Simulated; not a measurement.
Problem. MgSe (rock salt, Fm-3m) is relaxed with the unnamed program at the r²SCAN level (PAW). What lattice parameters of the conventional cell result?

Solution. a = 5.472 Å.

Problem. Is it a metal or does it have a gap at this level?

Solution. A gap of 2.48 eV, indirect.

Measured, for comparison: a (Å) 5.460 [room temperature; as given in M J Lucero, T M Henderson, G E Scuseria, Journal of Physics Condensed Matter (2012), arXiv:1111.4515] against 5.472. The calculation is for a static lattice.

The r²SCAN relaxation kept the symmetry of its start. The volume moved by -30 % from the start of the relaxation. Spin–orbit coupling is left out wherever it is not named.

Potentials: the later of the program's two PAW sets.
